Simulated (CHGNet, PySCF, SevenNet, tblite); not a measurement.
## Zinc-blende GaP, equilibrium lattice constant a

Reference value: 5.439 Å (measured, static lattice: zero-point anharmonic expansion removed; as tabulated in Mejia-Rodriguez and Trickey (2018), arXiv:1807.09216).

Question: What do GFN1-xTB, GFN2-xTB, CHGNet 0.3.0, SevenNet-l3i5, PBE give, and how far is each from the reference?

Answer: 
```csv
level (code),value (Å),error (%)
GFN1-xTB (tblite),5.658,+4.03
GFN2-xTB (tblite),5.687,+4.56
CHGNet 0.3.0 (CHGNet),5.502,+1.16
SevenNet-l3i5 (SevenNet),5.505,+1.21
PBE (PySCF),5.520 ± 0.02,+1.49
```

Nearest, and alike: CHGNet 0.3.0 (+1.16 %), SevenNet-l3i5 (+1.21 %), PBE (+1.49 %, not told apart from the other two within its bar of 0.02 Å). GFN2-xTB (+4.56 %) misses by most. No level tried lands within 0.3 %. Even the nearest is off by 1.16 %. All 5 levels lie above the reference.

A ± on a computed value is a rough bar: the spread of its extrapolation, a floor set from checks against published values, or a statistical error. GFN1-xTB, GFN2-xTB: the method was fitted mainly to molecules. GFN1-xTB: this level closes the gap of the solid. GFN1-xTB, GFN2-xTB: the run uses a supercell at the zone centre in place of a k mesh.

Machine-learned potentials (CHGNet 0.3.0, SevenNet-l3i5) are trained on DFT data, which may include these solids.

Differences are worked out from the printed values.
